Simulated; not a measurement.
Problem. Rh (fcc (Cu type), Fm-3m) is relaxed with DFT-PBE+D3(BJ) with PAW potentials. What lattice parameters of the conventional cell result?

Solution. a = 3.793 Å.

Measured, for comparison: a (Å) 3.794 [static lattice; 0 K; as given in Daniel Mejia-Rodriguez, S. B. Trickey, Physical review. B. (2018), arXiv:1807.09216] against 3.793. The calculation is for a static lattice.

Symmetry was held in the PBE+D3(BJ) relaxation. No spin polarisation was allowed. The pairwise dispersion correction was not fitted to metals.

Potentials: the later of the program's two PAW sets.
